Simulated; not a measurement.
Sn2Ir (fluorite or antifluorite type, space group No. 225), DFT-PBE with PAW potentials, all energies at zero smearing, with the estimated change up to a 700 eV cutoff added, with one set of potentials and settings (totals compare only within such a set). Cell of 3 atoms (2 Sn, 1 Ir): -23984.545 eV.

```json
[
 {"element": "Sn", "reference phase": "Fd-3m, 2 atoms in the cell", "E (eV/atom)": "-6024.2128"},
 {"element": "Ir", "reference phase": "Fm-3m, 1 atoms in the cell", "E (eV/atom)": "-11935.3137"}
]
```

Formation energy per atom, worked out: (-23984.545 − 2×(-6024.2128) − 1×(-11935.3137))/3 = -0.269 eV/atom (-26 kJ per mol of atoms), at 0 K, without zero-point energy or fitted corrections.

Measured, for comparison: ΔH_f (eV/atom) -0.13 [room temperature; 298 K; as given in Amanda Wang, Ryan Kingsbury, Matthew McDermott et al., Scientific Reports (2021), doi:10.1038/s41598-021-94550-5] against -0.27. The calculation is for a static lattice.

The first step of the workflow began from a Materials Project structure, measured or hypothetical; the Crystallography Open Database files this formula in space group No. 225, but the cells were not matched. Its standing as an ambient phase is unchecked. The cell was relaxed with PBE under the symmetry of its start; of distortions, only those at the zone centre were tested. The run is not spin-polarised. The references are the lowest solids computed at this level, not always the standard phases. Scalar-relativistic: spin–orbit coupling is off unless named, which matters more the heavier the elements.

Potentials: the later of the program's two PAW sets.
